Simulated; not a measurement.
CdCl2 (R-3m, No. 166)

These are r²SCAN+rVV10 (plane waves, PAW) values and carry that method's errors.

Run with plane-wave cutoff 560 eV, 10×10×10 k mesh, Fermi–Dirac smearing 0.01 eV, scalar-relativistic PAW data made under PBE.

Cell: relaxed at this level.

For CdCl2 (R-3m, No. 166), the band gap is 4.10 eV and the smallest direct gap on the k points sampled comes out as 4.32 eV. The lattice constant a is 3.834 Å and the lattice parameter c is 17.453 Å.

Measured, for comparison: band gap 5.7 eV (temperature not stated, no zero-point or thermal correction, compiled measured gap; kind and temperature not stated; as tabulated in Kothakonda et al. (2022), arXiv:2208.02841).

Spin–orbit coupling is not included.

It cost around 50 core-seconds (rough) of CPU time.
